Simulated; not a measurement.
**CH3Cl (chloromethane): PBE0/def2-TZVPP**

Aim: the vertical ionisation energy of CH3Cl (chloromethane) at PBE0/def2-TZVPP, from 2 runs. 

The calculation is run with an electronic-structure code.

44 further runs of the same task are left out: 44 set aside as unsound or not needed.

**The experiment to reproduce.**

NIST CCCBDB quotes, for the gas: vertical ionisation energy 11.29 eV.

The results are compared with them further down.

**1. Starting point**

CH3Cl: 5 atoms, total charge 0, spin state singlet. As SMILES, `CCl`. The shape is that of a PBE0-D4/def2-TZVP optimisation.

Bond lengths: C1–Cl2 1.773 Å, C1–H3 1.087 Å, C1–H4 1.088 Å, C1–H5 1.088 Å. Angles: Cl2–C1–H3 108.7°, Cl2–C1–H4 108.7°, Cl2–C1–H5 108.6°, H3–C1–H4 110.3°, H3–C1–H5 110.3°, H4–C1–H5 110.3°.

**2. A single-point energy at PBE0/def2-TZVPP**

Input file molecule.yaml:

```yaml
crystal:
  periodic: [false, false, false]
  atoms:
    - symbol: C
      position_ang: [-0.120900, 0.010000, 0.051300]
    - symbol: Cl
      position_ang: [1.469400, -0.290800, -0.672500]
    - symbol: H
      position_ang: [-0.284800, -0.715400, 0.844700]
    - symbol: H
      position_ang: [-0.880000, -0.097100, -0.720100]
    - symbol: H
      position_ang: [-0.133800, 1.019700, 0.455100]
basis:
  gaussian:
    orbitals: def2-TZVPP
magnetization:
  spin_polarized: false
hamiltonian:
  xc: {name: PBE0}
accuracy: high
output: {orbitals: {seedname: orbitals}}
```

On the command line:

```console
$ dft run molecule.yaml --threads 1 --pin off --max-ram 3480MiB --events-out events.jsonl --progress --plain --runs-dir runs
```

The log of the run:

```text
Warning: RAYON_NUM_THREADS=1 ignored (pool sized by the plan → 1); use --threads N
Functional definition: PBE0
  name "PBE0"
  parameter a = 0.25
  parameter kappa = 0.804
  parameter beta = 0.06672455060314922
  exchange = (1 - a)*pbe_x(kappa = kappa, mu = beta*pi^2/3) + a*exact_x
  correlation = pbe_c(beta = beta)
1908 factors; integrals over basis functions are off by at most 4.0e-9 eV
mean field evaluation 1: about -13601.1394 eV, gradient 3.6e1 eV
mean field evaluation 2: about -13599.9438 eV, gradient 4.0e1 eV
mean field evaluation 4: about -13603.9546 eV, gradient 7.9e-1 eV
mean field evaluation 8: about -13603.9551 eV, gradient 4.4e-2 eV
mean field evaluation 16: about -13603.9551 eV, gradient 4.3e-7 eV
mean field -13603.95511943 eV, -499.9361295472 hartree, gradient 6.2e-8 eV, S^2 0.000000; 0 other end points of the search recorded, 0 dependent functions left out
reference -13603.95512139 eV, -499.9361296189 hartree; 13, 13 occupied and 102, 102 virtual orbitals, 1908 factors
Total energy: -13603.95512139 eV, -499.9361296189 hartree
```

Wall time 4.5 s (1 thread of Arm Neoverse V2, shared host); peak memory 0.29 GiB.

**3. The doublet cation, same level**

Input file run.yaml:

```yaml
crystal:
  periodic: [false, false, false]
  atoms:
    - symbol: C
      position_ang: [-0.120900, 0.010000, 0.051300]
    - symbol: Cl
      position_ang: [1.469400, -0.290800, -0.672500]
    - symbol: H
      position_ang: [-0.284800, -0.715400, 0.844700]
    - symbol: H
      position_ang: [-0.880000, -0.097100, -0.720100]
    - symbol: H
      position_ang: [-0.133800, 1.019700, 0.455100]
basis:
  gaussian:
    orbitals: def2-TZVPP
total_charge: 1
magnetization:
  spin_polarized: true
  initial_magnetization: 1
output:
  orbitals: {seedname: orbitals}
accuracy: high
hamiltonian:
  xc: {name: PBE0}
```

On the command line:

```console
$ dft run run.yaml --threads 1 --pin off --max-ram 3480MiB --events-out events.jsonl --progress --plain --runs-dir runs
```

The log of the run:

```text
Warning: RAYON_NUM_THREADS=1 ignored (pool sized by the plan → 1); use --threads N
Functional definition: PBE0
  name "PBE0"
  parameter a = 0.25
  parameter kappa = 0.804
  parameter beta = 0.06672455060314922
  exchange = (1 - a)*pbe_x(kappa = kappa, mu = beta*pi^2/3) + a*exact_x
  correlation = pbe_c(beta = beta)
1908 factors; integrals over basis functions are off by at most 4.0e-9 eV
mean field evaluation 1: about -13585.4604 eV, gradient 4.1e1 eV
mean field evaluation 2: about -13575.8341 eV, gradient 5.4e1 eV
mean field evaluation 4: about -13592.6895 eV, gradient 2.2e0 eV
mean field evaluation 8: about -13592.7427 eV, gradient 2.1e-1 eV
mean field evaluation 16: about -13592.7432 eV, gradient 6.5e-4 eV
mean field evaluation 32: about -13592.7433 eV, gradient 6.0e-6 eV
mean field evaluation 64: about -13592.7433 eV, gradient 2.4e-3 eV
mean field -13592.74325901 eV, -499.5241012762 hartree, gradient 1.6e-8 eV, S^2 0.754389; 2 other end points of the search recorded, 0 dependent functions left out
reference -13592.74326107 eV, -499.5241013521 hartree; 13, 12 occupied and 102, 103 virtual orbitals, 1908 factors
Total energy: -13592.74326107 eV, -499.5241013521 hartree
```

Run time: 72 s. Hardware: 1 thread of Arm Neoverse V2, shared host; peak memory 0.4 GiB.

**4. Summary of results**

At PBE0/def2-TZVPP:

```
                                          quantity          value
                       singlet CH3Cl: total energy  -499.93613 Eh
                        singlet CH3Cl: HOMO energy       -8.42 eV
                        singlet CH3Cl: LUMO energy        0.84 eV
                      singlet CH3Cl: HOMO–LUMO gap        9.26 eV
                      doublet cation: total energy  -499.52410 Eh
doublet cation: HOMO energy (highest over α and β)      -16.83 eV
 doublet cation: LUMO energy (lowest over α and β)      -13.95 eV
                              doublet cation: ⟨S²⟩          0.754
vertical ionisation energy (to the doublet cation)      11.212 eV
```

In words: Removing an electron at fixed nuclei costs 11.21 eV (1082 kJ/mol). The negative HOMO energy of the first species, 8.42 eV, lies 2.79 eV below that difference. The measured vertical value is 11.29 eV (NIST CCCBDB): this level is 0.08 eV (0.7 %) too low.
